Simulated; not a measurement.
**BN2+ (quintet): one geometry, many settings**

What do other methods and options give for BN2+ (quintet) at this geometry, and how long do they take?

Program: an electronic-structure code, Gaussian basis. Level of theory: the settings change from run to run. These are calculated values, not measurements.

36 further runs of the same task are left out: 12 for a known fault of the program, 12 that didn't finish, 12 set aside as unsound or not needed.

### Step 1. What is computed

The geometry is a PBE0/def2-TZVP stationary point (not a proven minimum) of the parent state, kept for this charge and spin.

3 atoms, charge 1, spin multiplicity 5.

Atoms are counted from 1 here; the program's logs count them from 0.

Bond lengths: B1–N2 1.314 Å, N2–N3 1.170 Å. Angles: B1–N2–N3 180.0°.

### Step 2. MP2 on UHF/cc-pVDZ

File in.yaml:

```yaml
crystal:
  periodic: [false, false, false]
  atoms:
    - {symbol: B, position_ang: [0.000000, 0.000000, 1.266000]}
    - {symbol: N, position_ang: [0.000000, 0.000000, -0.048200]}
    - {symbol: N, position_ang: [0.000000, 0.000000, -1.217800]}
basis:
  gaussian: {orbitals: cc-pVDZ}
total_charge: 1
magnetization: {spin_polarized: true, initial_magnetization: 4}
correlation: {method: mp2, electrons: outside_noble_gas}
```

Started as:

```
$ dft run in.yaml --threads 1 --pin off --events-out ev --progress --plain --max-ram 2393MiB
```

The program printed:

```text
Functional definition: HF
  name "HF"
  cite "Fock, Z. Phys. 61, 126 (1930) doi:10.1007/BF01340294"
  parent pbe
  exchange = exact_x
  correlation = 0
409 factors; integrals over basis functions are off by at most 1.0e-3 eV
mean field evaluation 1: about -3614.4876 eV, gradient 2.8e1 eV
mean field evaluation 2: about -3614.7163 eV, gradient 2.8e1 eV
mean field evaluation 4: about -3619.4060 eV, gradient 4.2e0 eV
mean field evaluation 8: about -3619.7689 eV, gradient 6.1e-1 eV
mean field evaluation 16: about -3619.7779 eV, gradient 5.9e-6 eV
mean field evaluation 32: about -3609.0010 eV, gradient 2.8e1 eV
mean field -3619.77794514 eV, -133.0243859102 hartree, gradient 5.9e-6 eV, S^2 6.101801; 4 other end points of the search recorded, 0 dependent functions left out
3 core orbitals not correlated: weight in the atoms' cores, before any rotation towards them, 1.000 or more for the frozen orbitals, at most 0.000 for the correlated occupied ones
reference -3619.77794514 eV, -133.0243859102 hartree; 8, 4 occupied and 31, 35 virtual orbitals, 409 factors
second order -7.35699440 eV of doubles, -0.00000000 eV of singles
Total energy: -3627.13493954 eV, -133.2947504678 hartree
```

Wall time 1.9 s (1 thread of AMD EPYC, shared host).

From the report: ⟨S²⟩ of the determinant 6.102 (pure quintet: 6.00).

### Step 3. CASSCF(6,5)/def2-SVP

File in.yaml:

```yaml
crystal:
  periodic: [false, false, false]
  atoms:
    - {symbol: B, position_ang: [0.000000, 0.000000, 1.266000]}
    - {symbol: N, position_ang: [0.000000, 0.000000, -0.048200]}
    - {symbol: N, position_ang: [0.000000, 0.000000, -1.217800]}
basis:
  gaussian: {orbitals: def2-SVP, point_charges: [{charge: 0.50, position_ang: [2.701, 0.330, -0.734]}]}
total_charge: 1
magnetization: {spin_polarized: false, initial_magnetization: 4}
correlation: {active_space: {window: {electrons: 6, orbitals: 5}, states: [{multiplicity: 5, weights: [1, 1, 1]}]}}
output: {forces: true}
```

The command is unchanged.

The program printed:

```text
Functional definition: HF
  name "HF"
  cite "Fock, Z. Phys. 61, 126 (1930) doi:10.1007/BF01340294"
  parent pbe
  exchange = exact_x
  correlation = 0
752 factors; integrals over basis functions are off by at most 1.7e-7 eV
mean field evaluation 1: about -3609.8730 eV, gradient 3.1e1 eV
mean field evaluation 2: about -3610.0662 eV, gradient 3.1e1 eV
mean field evaluation 4: about -3613.7138 eV, gradient 3.4e0 eV
mean field evaluation 8: about -3613.8722 eV, gradient 1.1e0 eV
mean field evaluation 16: about -3613.8927 eV, gradient 1.2e-6 eV
mean field evaluation 32: about -3613.3502 eV, gradient 2.5e-1 eV
mean field -3613.89267078 eV, -132.8081060668 hartree, gradient 1.8e-6 eV, S^2 6.000000; 4 other end points of the search recorded, 0 dependent functions left out
reference -3613.89267078 eV, -132.8081060668 hartree; 11, 7 occupied and 31, 35 virtual orbitals, 752 factors
state -3613.18867716 eV, -132.7822347783 hartree
state -3613.04197606 eV, -132.7768436123 hartree
state -3607.46381346 eV, -132.5718499180 hartree
the calculation of the forces begins
Total energy: -3611.23148889 eV, -132.7103094362 hartree
Atom 0 at     0.000000     0.000000     1.266000 Å, force    -0.335634    -0.041007    -0.828693 eV/Å
Atom 1 at     0.000000     0.000000    -0.048200 Å, force     0.043748     0.005345    13.022808 eV/Å
Atom 2 at     0.000000     0.000000    -1.217800 Å, force    -0.259224    -0.031671   -12.003130 eV/Å
Dipole moment:    -0.073928    -0.009032     0.643350 e Å
```

Wall time 5.5 s (1 thread of AMD EPYC, shared host).

From the report: 5 determinants; active occupations (of the averaged states) 1.33, 1.33, 1.33, 1.00, 1.00.

### Step 4. NEVPT4(SD)(4,7)/STO-3G

File in.yaml:

```yaml
crystal:
  periodic: [false, false, false]
  atoms:
    - {symbol: B, position_ang: [0.000000, 0.000000, 1.266000]}
    - {symbol: N, position_ang: [0.000000, 0.000000, -0.048200]}
    - {symbol: N, position_ang: [0.000000, 0.000000, -1.217800]}
basis:
  gaussian: {orbitals: STO-3G}
total_charge: 1
magnetization: {spin_polarized: false, initial_magnetization: 4}
hamiltonian: {pseudopotentials: {relativity: scalar}}
correlation: {method: fic_nevpt4_sd, electrons: all, active_space: {window: {electrons: 4, orbitals: 7}}}
```

The command is unchanged.

The program printed:

```text
Functional definition: HF
  name "HF"
  cite "Fock, Z. Phys. 61, 126 (1930) doi:10.1007/BF01340294"
  parent pbe
  exchange = exact_x
  correlation = 0
199 factors; integrals over basis functions are off by at most 6.2e-5 eV
mean field evaluation 1: about -3571.0876 eV, gradient 1.7e1 eV
mean field evaluation 2: about -3571.1733 eV, gradient 1.7e1 eV
mean field evaluation 4: about -3573.6537 eV, gradient 2.9e0 eV
mean field evaluation 8: about -3573.8229 eV, gradient 1.6e-1 eV
mean field evaluation 16: about -3568.6980 eV, gradient 5.2e0 eV
mean field evaluation 32: about -3567.1279 eV, gradient 6.0e0 eV
mean field evaluation 64: about -3574.5485 eV, gradient 2.8e0 eV
mean field -3574.60241795 eV, -131.3642159070 hartree, gradient 7.4e-7 eV, S^2 6.000000; 6 other end points of the search recorded, 0 dependent functions left out
reference -3574.60241795 eV, -131.3642159070 hartree; 11, 7 occupied and 4, 8 virtual orbitals, 199 factors
state -3574.75986460 eV, -131.3700019648 hartree
state -3574.75986460 eV, -131.3700019648 hartree; corrected -3578.20798877 eV, -131.4967181908 hartree
state -3574.12736391 eV, -131.3467579932 hartree
state -3574.12736391 eV, -131.3467579932 hartree; corrected -3576.86702023 eV, -131.4474385057 hartree
state -3574.75986460 eV, -131.3700019648 hartree; corrected -3578.20798877 eV, -131.4967181908 hartree
Total energy: -3578.20798877 eV, -131.4967181908 hartree
Relativity: scalar
```

Run time: 4.2 s. Hardware: 1 thread of AMD EPYC, shared host.

From the report: 12 determinants; active occupations 1.00, 1.00, 0.99, 0.99, 0.01, 0.01, 0.00.

### Step 5. CASCI(6,5)/6-31G

File in.yaml:

```yaml
crystal:
  periodic: [false, false, false]
  atoms:
    - {symbol: B, position_ang: [0.000000, 0.000000, 1.266000]}
    - {symbol: N, position_ang: [0.000000, 0.000000, -0.048200]}
    - {symbol: N, position_ang: [0.000000, 0.000000, -1.217800]}
basis:
  gaussian: {orbitals: 6-31G}
total_charge: 1
magnetization: {spin_polarized: false, initial_magnetization: 4}
correlation: {active_space: {window: {electrons: 6, orbitals: 5}, fixed_orbitals: true}}
output: {forces: true}
```

Launched as before.

The program printed:

```text
Functional definition: HF
  name "HF"
  cite "Fock, Z. Phys. 61, 126 (1930) doi:10.1007/BF01340294"
  parent pbe
  exchange = exact_x
  correlation = 0
394 factors; integrals over basis functions are off by at most 1.4e-4 eV
mean field evaluation 1: about -3613.4800 eV, gradient 2.8e1 eV
mean field evaluation 2: about -3613.8514 eV, gradient 2.8e1 eV
mean field evaluation 4: about -3617.3026 eV, gradient 4.1e0 eV
mean field evaluation 8: about -3617.5263 eV, gradient 8.5e-1 eV
mean field evaluation 16: about -3617.5309 eV, gradient 2.2e-6 eV
mean field evaluation 32: about -3616.7416 eV, gradient 3.0e0 eV
mean field -3617.53089508 eV, -132.9418083435 hartree, gradient 2.2e-6 eV, S^2 6.000000; 4 other end points of the search recorded, 0 dependent functions left out
reference -3617.53089508 eV, -132.9418083435 hartree; 11, 7 occupied and 16, 20 virtual orbitals, 394 factors
state -3617.53089508 eV, -132.9418083435 hartree
the calculation of the forces begins
WARN: the results are in doubt because the space or a class takes a part of the degenerate orbitals at -24.1972 eV
Total energy: -3617.53089508 eV, -132.9418083435 hartree
Atom 0 at     0.000000     0.000000     1.266000 Å, force    -0.000000    -0.000000    -2.903150 eV/Å
Atom 1 at     0.000000     0.000000    -0.048200 Å, force     0.000000     0.000000     8.535651 eV/Å
Atom 2 at     0.000000     0.000000    -1.217800 Å, force    -0.000000    -0.000000    -5.632500 eV/Å
Dipole moment:     0.000000    -0.000000     0.226996 e Å
In doubt: the space or a class takes a part of the degenerate orbitals at -24.1972 eV
```

Wall time 1.2 s (1 thread of AMD EPYC, shared host).

From the report: 2 determinants; active occupations 2.00, 1.00, 1.00, 1.00, 1.00. With so small a space the active step adds no correlation: the energy is the mean field's. Mind the lines of doubt at the end of the log.

### Step 6. BCCD(T) on UHF/6-31G

File in.yaml:

```yaml
crystal:
  periodic: [false, false, false]
  atoms:
    - {symbol: B, position_ang: [0.000000, 0.000000, 1.266000]}
    - {symbol: N, position_ang: [0.000000, 0.000000, -0.048200]}
    - {symbol: N, position_ang: [0.000000, 0.000000, -1.217800]}
basis:
  gaussian: {orbitals: 6-31G, point_charges: [{charge: -0.50, position_ang: [4.092, -0.472, -0.902]}]}
total_charge: 1
magnetization: {spin_polarized: true, initial_magnetization: 4}
correlation: {method: bccd_t, electrons: outside_noble_gas}
accuracy: high
scf: {lower_state_search: light}
output: {forces: true}
```

Same command.

The program printed:

```text
Functional definition: HF
  name "HF"
  cite "Fock, Z. Phys. 61, 126 (1930) doi:10.1007/BF01340294"
  parent pbe
  exchange = exact_x
  correlation = 0
637 factors; integrals over basis functions are off by at most 4.2e-9 eV
mean field evaluation 1: about -3614.6162 eV, gradient 2.5e1 eV
mean field evaluation 2: about -3615.0218 eV, gradient 2.5e1 eV
mean field evaluation 4: about -3619.3280 eV, gradient 4.0e0 eV
mean field evaluation 8: about -3619.6959 eV, gradient 6.2e-1 eV
mean field evaluation 16: about -3619.7053 eV, gradient 3.3e-5 eV
mean field evaluation 32: about -3618.7966 eV, gradient 1.4e0 eV
mean field evaluation 64: about -3618.5431 eV, gradient 4.4e0 eV
mean field evaluation 96: about -3618.8486 eV, gradient 3.1e-2 eV
mean field evaluation 128: about -3615.3171 eV, gradient 1.5e-1 eV
mean field evaluation 160: about -3615.2960 eV, gradient 5.6e-4 eV
mean field evaluation 192: about -3618.5396 eV, gradient 3.4e0 eV
mean field evaluation 224: about -3618.7911 eV, gradient 4.7e-1 eV
mean field evaluation 256: about -3615.2958 eV, gradient 4.4e-2 eV
mean field evaluation 288: about -3615.3196 eV, gradient 7.3e-3 eV
mean field evaluation 320: about -3614.0408 eV, gradient 6.8e-3 eV
mean field evaluation 352: about -3614.1509 eV, gradient 6.5e-3 eV
mean field evaluation 384: about -3613.2781 eV, gradient 4.7e0 eV
mean field evaluation 416: about -3606.4691 eV, gradient 3.2e1 eV
mean field evaluation 448: about -3614.4511 eV, gradient 2.9e-2 eV
mean field evaluation 480: about -3618.8453 eV, gradient 1.1e-1 eV
mean field evaluation 512: about -3612.2582 eV, gradient 2.3e-2 eV
mean field evaluation 544: about -3612.7517 eV, gradient 3.4e-3 eV
mean field -3619.70528486 eV, -133.0217156942 hartree, gradient 4.5e-8 eV, S^2 6.096478; 6 other end points of the search recorded, 0 dependent functions left out
determinant -3619.70528486 eV, -133.0217156942 hartree, with singles and doubles -3625.02415533 eV, -133.2171805788 hartree
determinant -3618.84883553 eV, -132.9902417619 hartree, with singles and doubles -3623.73862312 eV, -133.1699381416 hartree
determinant -3618.82082578 eV, -132.9892124227 hartree, with singles and doubles -3624.00281629 eV, -133.1796470615 hartree
determinant -3618.79800430 eV, -132.9883737488 hartree, with singles and doubles -3623.67191693 eV, -133.1674867341 hartree
3 core orbitals not correlated: weight in the atoms' cores, before any rotation towards them, 1.000 or more for the frozen orbitals, at most 0.000 for the correlated occupied ones
reference -3619.70528486 eV, -133.0217156942 hartree; 8, 4 occupied and 16, 20 virtual orbitals, 637 factors
second order -4.77866740 eV of doubles, -0.00000000 eV of singles
cycle   1  -5.28204887 eV  change    3.7e-2 eV  update   1.8e-2
cycle   2  -5.28580018 eV  change   -3.8e-3 eV  update   5.5e-3
cycle   3  -5.28562220 eV  change    1.8e-4 eV  update   2.5e-3
cycle   4  -5.28467026 eV  change    9.5e-4 eV  update   1.4e-3
cycle   5  -5.28572643 eV  change   -1.1e-3 eV  update   7.4e-4
cycle   6  -5.28610934 eV  change   -3.8e-4 eV  update   4.4e-4
cycle   7  -5.28616642 eV  change   -5.7e-5 eV  update   3.2e-4
cycle   8  -5.28624125 eV  change   -7.5e-5 eV  update   2.4e-4
cycle   9  -5.28613169 eV  change    1.1e-4 eV  update   1.6e-4
cycle  10  -5.28610953 eV  change    2.2e-5 eV  update   7.2e-5
cycle  11  -5.28610764 eV  change    1.9e-6 eV  update   2.7e-5
cycle  12  -5.28610406 eV  change    3.6e-6 eV  update   1.1e-5
cycle  13  -5.28610381 eV  change    2.5e-7 eV  update   4.2e-6
cycle  14  -5.28610212 eV  change    1.7e-6 eV  update   1.7e-6
cycle  15  -5.28610140 eV  change    7.2e-7 eV  update   7.6e-7
cycle  16  -5.28610105 eV  change    3.4e-7 eV  update   3.2e-7
cycle  17  -5.28610079 eV  change    2.7e-7 eV  update   1.6e-7
cycle  18  -5.28610076 eV  change    3.1e-8 eV  update   7.6e-8
cycle  19  -5.28610074 eV  change    1.3e-8 eV  update   4.6e-8
cycle  20  -5.28610071 eV  change    3.3e-8 eV  update   2.8e-8
cycle  21  -5.28610023 eV  change    4.8e-7 eV  update   1.1e-7
cycle  22  -5.28610018 eV  change    5.1e-8 eV  update   5.3e-8
cycle  23  -5.28610015 eV  change    2.7e-8 eV  update   2.4e-8
cycle  24  -5.28610014 eV  change    7.8e-9 eV  update   1.3e-8
cycle  25  -5.28610014 eV  change  -1.8e-10 eV  update   8.0e-9
cycle  26  -5.28610014 eV  change  -3.1e-10 eV  update   6.0e-9
cycle  27  -5.28610014 eV  change  -1.5e-10 eV  update   4.2e-9
cycle  28  -5.28610015 eV  change   -1.8e-9 eV  update   2.4e-9
cycle  29  -5.28610015 eV  change   3.6e-10 eV  update   1.0e-9
perturbative correction -0.20763617 eV, -0.0076304884 hartree
the calculation of the forces begins
Total energy: -3625.19902117 eV, -133.2236067799 hartree
Atom 0 at     0.000000     0.000000     1.266000 Å, force     0.144059    -0.016617     0.230446 eV/Å
Atom 1 at     0.000000     0.000000    -0.048200 Å, force    -0.039052     0.004505     5.535933 eV/Å
Atom 2 at     0.000000     0.000000    -1.217800 Å, force     0.252203    -0.029091    -5.815091 eV/Å
Dipole moment:     0.036956    -0.004263     0.000028 e Å
```

It took 14 s on 1 thread of AMD EPYC, shared host.

From the report: ⟨S²⟩ of the determinant 6.096 (pure quintet: 6.00); correlation -5.4937 eV; largest double amplitude 0.08.

### Step 7. MP2 on UHF/cc-pVDZ

File in.yaml:

```yaml
crystal:
  periodic: [false, false, false]
  atoms:
    - {symbol: B, position_ang: [0.000000, 0.000000, 1.266000]}
    - {symbol: N, position_ang: [0.000000, 0.000000, -0.048200]}
    - {symbol: N, position_ang: [0.000000, 0.000000, -1.217800]}
basis:
  gaussian: {orbitals: cc-pVDZ}
total_charge: 1
magnetization: {spin_polarized: true, initial_magnetization: 4}
correlation: {method: mp2, electrons: outside_noble_gas}
output: {forces: true}
```

Same command.

The program printed:

```text
Functional definition: HF
  name "HF"
  cite "Fock, Z. Phys. 61, 126 (1930) doi:10.1007/BF01340294"
  parent pbe
  exchange = exact_x
  correlation = 0
409 factors; integrals over basis functions are off by at most 1.0e-3 eV
mean field evaluation 1: about -3614.4876 eV, gradient 2.8e1 eV
mean field evaluation 2: about -3614.7163 eV, gradient 2.8e1 eV
mean field evaluation 4: about -3619.4060 eV, gradient 4.2e0 eV
mean field evaluation 8: about -3619.7689 eV, gradient 6.1e-1 eV
mean field evaluation 16: about -3619.7779 eV, gradient 5.9e-6 eV
mean field evaluation 32: about -3609.0010 eV, gradient 2.8e1 eV
mean field -3619.77794514 eV, -133.0243859102 hartree, gradient 5.9e-6 eV, S^2 6.101801; 4 other end points of the search recorded, 0 dependent functions left out
3 core orbitals not correlated: weight in the atoms' cores, before any rotation towards them, 1.000 or more for the frozen orbitals, at most 0.000 for the correlated occupied ones
reference -3619.77794514 eV, -133.0243859102 hartree; 8, 4 occupied and 31, 35 virtual orbitals, 409 factors
second order -7.35699440 eV of doubles, -0.00000000 eV of singles
the calculation of the forces begins
Total energy: -3627.13493954 eV, -133.2947504678 hartree
Atom 0 at     0.000000     0.000000     1.266000 Å, force     0.000000    -0.000000     0.031369 eV/Å
Atom 1 at     0.000000     0.000000    -0.048200 Å, force     0.000000    -0.000000     3.736760 eV/Å
Atom 2 at     0.000000     0.000000    -1.217800 Å, force    -0.000000     0.000000    -3.768129 eV/Å
Dipole moment:    -0.000000     0.000000     0.149673 e Å
```

Run time: 2 s. Hardware: 1 thread of AMD EPYC, shared host.

From the report: ⟨S²⟩ of the determinant 6.102 (pure quintet: 6.00).

### Step 8. BCCD/cc-pVDZ

File in.yaml:

```yaml
crystal:
  periodic: [false, false, false]
  atoms:
    - {symbol: B, position_ang: [0.000000, 0.000000, 1.266000]}
    - {symbol: N, position_ang: [0.000000, 0.000000, -0.048200]}
    - {symbol: N, position_ang: [0.000000, 0.000000, -1.217800]}
basis:
  gaussian: {orbitals: cc-pVDZ, fitting: {mean_field: def2-universal-jkfit}}
total_charge: 1
magnetization: {spin_polarized: false, initial_magnetization: 4}
hamiltonian: {xc: {name: r2SCAN}}
correlation: {method: bccd, electrons: valence}
```

Launched as before.

The program printed:

```text
Functional definition: r2SCAN
  name "r2SCAN"
  cite "Furness, Kaplan, Ning, Perdew & Sun, J. Phys. Chem. Lett. 11, 8208 (2020) doi:10.1021/acs.jpclett.0c02405"
  cite "Furness, Kaplan, Ning, Perdew & Sun, J. Phys. Chem. Lett. 11, 9248 (2020) doi:10.1021/acs.jpclett.0c03077"
  parent r2scan
  parameter k0 = 0.174
  parameter k1 = 0.065
  parameter a1 = 4.9479
  exchange = r2scan_x(k0 = k0, k1 = k1, a1 = a1)
  correlation = r2scan_c
229 factors; integrals over basis functions are off by at most 3.8e-2 eV
mean field evaluation 1: about -3626.5083 eV, gradient 6.0e1 eV
mean field evaluation 2: about -3626.5149 eV, gradient 6.0e1 eV
mean field evaluation 4: about -3631.8325 eV, gradient 2.8e1 eV
mean field evaluation 8: about -3634.1178 eV, gradient 2.1e1 eV
mean field evaluation 16: about -3635.8819 eV, gradient 5.8e-5 eV
mean field evaluation 32: about -3616.4015 eV, gradient 2.2e1 eV
mean field evaluation 64: about -3635.2923 eV, gradient 1.9e-1 eV
mean field -3635.88190187 eV, -133.6161954046 hartree, gradient 1.7e-6 eV, S^2 6.000000; 4 other end points of the search recorded, 0 dependent functions left out
mean field evaluation 96: about -3614.8966 eV, gradient 1.0e1 eV
3 core orbitals not correlated: weight in the atoms' cores, before any rotation towards them, 1.000 or more for the frozen orbitals, at most 0.000 for the correlated occupied ones
reference -3618.51423830 eV, -132.9779455406 hartree; 8, 4 occupied and 31, 35 virtual orbitals, 229 factors
second order -8.64691409 eV of doubles, -0.68123137 eV of singles
cycle   1  -8.85675034 eV  change    4.8e-1 eV  update   9.8e-2
cycle   2  -9.12166832 eV  change   -2.6e-1 eV  update   4.3e-2
cycle   3  -9.20140495 eV  change   -8.0e-2 eV  update   1.6e-2
cycle   4  -9.20467194 eV  change   -3.3e-3 eV  update   6.5e-3
cycle   5  -9.19900865 eV  change    5.7e-3 eV  update   2.7e-3
cycle   6  -9.19772786 eV  change    1.3e-3 eV  update   9.6e-4
cycle   7  -9.19738669 eV  change    3.4e-4 eV  update   3.6e-4
cycle   8  -9.19742512 eV  change   -3.8e-5 eV  update   1.3e-4
cycle   9  -9.19743022 eV  change   -5.1e-6 eV  update   6.6e-5
cycle  10  -9.19743808 eV  change   -7.9e-6 eV  update   3.0e-5
cycle  11  -9.19745540 eV  change   -1.7e-5 eV  update   1.4e-5
cycle  12  -9.19746114 eV  change   -5.7e-6 eV  update   4.9e-6
Total energy: -3627.71169944 eV, -133.3159460033 hartree
```

It took 13 s on 1 thread of AMD EPYC, shared host.

From the report: correlation -9.1975 eV; largest double amplitude 0.07.

(Part 1 of 2 ends here.)
